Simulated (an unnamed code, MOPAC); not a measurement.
How well does each level of theory give the lattice constant a of zinc-blende HgTe?

Reference value: 6.46 Å (measured, room temperature, no zero-point or thermal correction; as tabulated in Cava et al. (2013), arXiv:1302.1059).

```
level (code)                              value (Å)  difference (%)
----------------------------------------  ---------  --------------
MNDO semi-empirical Hartree-Fock (MOPAC)      5.925           -8.28
LDA (unnamed code)                                  6.435           -0.39
PBE (unnamed code)                                  6.650           +2.94
PBE0 (unnamed code)                                 6.558           +1.52
Hartree–Fock (unnamed code)                         6.722           +4.06
```

The reference is not for a static lattice or low temperature, so close values are not ranked against it. Off by more than 1.25 %, or 1.75 % on the side where a correction would as a rule narrow the miss (bounds picked here): MNDO semi-empirical Hartree-Fock (MOPAC) (-8.28 %), Hartree–Fock (+4.06 %), PBE (+2.94 %), PBE0 (+1.52 %).

The measured value isn't corrected to a static lattice, so vibrations enter the comparison. A static lattice is as a rule a little smaller than the measured one.  Density-functional levels without +SOC have no spin–orbit coupling. MNDO semi-empirical Hartree-Fock (MOPAC): the cell moved over 20 % in volume from its start. MNDO semi-empirical Hartree-Fock (MOPAC): the method was fitted mainly to molecules. MNDO semi-empirical Hartree-Fock (MOPAC): the run uses a supercell at the zone centre in place of a k mesh. Hartree–Fock: the cell is over a tenth larger in volume than the measured one, in the same zinc-blende structure. Cutoffs and k meshes differ between the levels. The unnamed code's density-functional and Hartree–Fock values are scalar-relativistic unless marked +SOC, with PAW data made under PBE.

Differences are worked out from the printed values.

The unnamed code is an electronic-structure program.
